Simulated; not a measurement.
# BSiH (singlet): inputs that go wrong at a displaced geometry (v2)

3 inputs are run for BSiH (singlet) as typed; the log has to tell whether the result can be used and what must change.

Method: the settings change from run to run; program: unnamed code, Gaussian basis.

13 further runs of the same task are left out: 6 that didn't finish, 7 set aside as unsound or not needed.

### 1 What is computed

The geometry is a PBE0/def2-TZVP stationary point (not a proven minimum) with its atoms shifted at random (size 0.100 Å).

3 atoms, charge 0, spin multiplicity 1.

Atoms are counted from 1 here; the program's logs count them from 0.

Bond lengths: Si1–B2 2.034 Å, Si1–H3 1.522 Å. Angles: B2–Si1–H3 172.0°.

### 2 Attempt 1

Input file in.yaml:

```yaml
crystal:
  periodic: [false, false, false]
  atoms:
    - {symbol: Si, position_ang: [0.084376, 0.005225, 0.169228]}
    - {symbol: B, position_ang: [-0.080498, 0.013599, -1.857734]}
    - {symbol: H, position_ang: [-0.003878, -0.018825, 1.688506]}
basis:
  gaussian: {orbitals: 6-31G}
correlation: {method: sc_nevpt2, electrons: outside_noble_gas, active_space: {window: {electrons: 2, orbitals: 2}, states: [{multiplicity: 1, irrep: E1u, weights: [1]}]}}
```

Run with:

```bash
> dft run in.yaml --threads 1 --pin off --events-out ev --progress --plain --max-ram 2393MiB
```

The log of the run:

```text
Functional definition: HF
  name "HF"
  cite "Fock, Z. Phys. 61, 126 (1930) doi:10.1007/BF01340294"
  parent pbe
  exchange = exact_x
  correlation = 0
the irreps are read with x along [0.001, -0.011, 1.000], y along [0.996, 0.084, -0.000] and z along [-0.084, 0.996, 0.011] of the geometry given
499 factors; integrals over basis functions are off by at most 1.3e-7 eV
mean field evaluation 1: about -8541.0587 eV, gradient 7.1e0 eV
mean field evaluation 2: about -8541.0601 eV, gradient 7.1e0 eV
mean field evaluation 4: about -8541.4785 eV, gradient 1.4e0 eV
mean field evaluation 8: about -8541.5177 eV, gradient 7.8e-2 eV
mean field evaluation 16: about -8541.5195 eV, gradient 1.6e-1 eV
mean field evaluation 32: about -8540.3440 eV, gradient 1.2e1 eV
mean field evaluation 64: about -8539.8834 eV, gradient 4.0e0 eV
mean field -8541.53690185 eV, -313.8956914813 hartree, gradient 1.9e-6 eV, S^2 0.000000; 7 other end points of the search recorded, 0 dependent functions left out; unrestricted orbitals would lower it
reference -8541.53690185 eV, -313.8956914813 hartree; 10, 10 occupied and 14, 14 virtual orbitals, 499 factors
Error: the irrep E1u is not accepted for these orbitals, which take A', A'', or 1 to 2
```

Run time: 0.24 s. Hardware: 1 thread of Arm Neoverse V2, shared host.

What is wrong: The run stopped with an error. The symmetry label isn't in the molecule's group. To mend it, name an irrep that the log lists.

### 3 Attempt 2

Input file in.yaml:

```yaml
crystal:
  periodic: [false, false, false]
  atoms:
    - {symbol: Si, position_ang: [0.084376, 0.005225, 0.169228]}
    - {symbol: B, position_ang: [-0.080498, 0.013599, -1.857734]}
    - {symbol: H, position_ang: [-0.003878, -0.018825, 1.688506]}
basis:
  gaussian: {orbitals: "6-31G*"}
correlation: {active_space: {ras: {orbitals: [4, 0, 26], electrons: 5, max_holes: 2, max_particles: 2}, fixed_orbitals: true}}
accuracy: high
output: {forces: true}
```

Launched as before.

The log of the run:

```text
Functional definition: HF
  name "HF"
  cite "Fock, Z. Phys. 61, 126 (1930) doi:10.1007/BF01340294"
  parent pbe
  exchange = exact_x
  correlation = 0
650 factors; integrals over basis functions are off by at most 3.4e-9 eV
mean field evaluation 1: about -8541.5417 eV, gradient 8.0e0 eV
mean field evaluation 2: about -8541.5447 eV, gradient 8.0e0 eV
mean field evaluation 4: about -8542.0340 eV, gradient 1.5e0 eV
mean field evaluation 8: about -8542.0765 eV, gradient 1.2e-1 eV
mean field evaluation 16: about -8542.0795 eV, gradient 2.4e-1 eV
mean field evaluation 32: about -8542.1049 eV, gradient 1.8e-7 eV
mean field evaluation 64: about -8542.1048 eV, gradient 1.5e-1 eV
mean field -8542.10490323 eV, -313.9165651469 hartree, gradient 1.8e-8 eV, S^2 0.000000; 7 other end points of the search recorded, 0 dependent functions left out
reference -8542.10490323 eV, -313.9165651469 hartree; 10, 10 occupied and 26, 26 virtual orbitals, 650 factors
Error: 5 electrons in 30 orbitals form no window around the highest filled level of the reference
```

Run time: 0.42 s. Hardware: 1 thread of Arm Neoverse V2, shared host.

**Diagnosis.** The run stopped with an error. The electron count of the restricted space is wrong. Cure: count the correlated electrons again.

### 4 Attempt 3

Input file in.yaml:

```yaml
crystal:
  periodic: [false, false, false]
  atoms:
    - {symbol: Si, position_ang: [0.084376, 0.005225, 0.169228]}
    - {symbol: B, position_ang: [-0.080498, 0.013599, -1.857734]}
    - {symbol: H, position_ang: [-0.003878, -0.018825, 1.688506]}
basis:
  gaussian: {orbitals: def2-SVPD}
magnetization: {spin_polarized: true, initial_magnetization: 0}
hamiltonian: {pseudopotentials: {relativity: scalar}}
correlation: {method: bccd, electrons: valence}
scf: {max_iter: 3}
```

Launched as before.

The log of the run:

```text
Error: invalid value for `basis.gaussian`: such a run doesn't read scf.max_iter; remove what it names
```

Wall time 0.03 s (1 thread of Arm Neoverse V2, shared host).

Diagnosis: The run was refused. The input holds a key that the program doesn't read here. To mend it, remove it or spell it as the reference does.

### 5 Summary

```csv
attempt,level,ended,cause,time
1,"NEVPT2(2,2)/6-31G",stopped by an error,the symmetry label isn't in the molecule's group,0.24 s
2,CISD/6-31G*,stopped by an error,the electron count of the restricted space is wrong,0.42 s
3,BCCD on UHF/def2-SVPD,refused,the input holds a key that the program doesn't read here,0.03 s
```

2 stopped by an error, 1 refused.
